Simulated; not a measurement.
With LDA (plane waves, PAW), Cs in the bcc (W type) structure (Im-3m) relaxes to a = 5.759 Å.

Electronic character: metallic (no gap).

Measured, for comparison: a (Å) 6.039 [static lattice; 0 K; as given in Gábor I. Csonka, John P. Perdew, Adrienn Ruzsinszky et al., Physical Review B (2009), arXiv:0903.4037] against 5.759. The calculation is for a static lattice.

The LDA relaxation kept the symmetry of its start. The volume lies 13 % below the measured one (static lattice; 0 K; as given in Gábor I. Csonka, John P. Perdew, Adrienn Ruzsinszky et al., Physical Review B (2009), arXiv:0903.4037). Spin–orbit coupling is left out wherever it is not named.

Potentials: the later of the program's two PAW sets.
